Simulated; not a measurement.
With PBE (plane waves, PAW), Ti2Ga in the hexagonal phase (P6_3/mmc; Ti on 2d, Ti on 2a, Ga on 2c) relaxes to a = 4.530 Å, c = 5.469 Å. Against the elements it lies at -0.40 eV/atom, with no fitted shifts.

Electronic character: metallic (no gap).

Measured, for comparison: ΔH_f (eV/atom) -0.40 [room temperature; 298 K; as given in Amanda Wang, Ryan Kingsbury, Matthew McDermott et al., Scientific Reports (2021), doi:10.1038/s41598-021-94550-5] against -0.40. The calculation is for a static lattice.

The workflow started from a Materials Project entry (that database holds measured and hypothetical structures alike); the Crystallography Open Database files this formula in space group No. 194, but the cells were not matched. Its standing as an ambient phase is unchecked. The PBE relaxation kept the symmetry of its start; whether a distortion lowers the energy is not shown. The run is not spin-polarised. Axis ratios of metals converge slowly with the k-mesh, so a and c are less sure than the volume. The references are the lowest solids computed at this level, not always the standard phases. Scalar-relativistic: spin–orbit coupling is off unless named, which matters more the heavier the elements.

Potentials: the earlier of the program's two PAW sets.
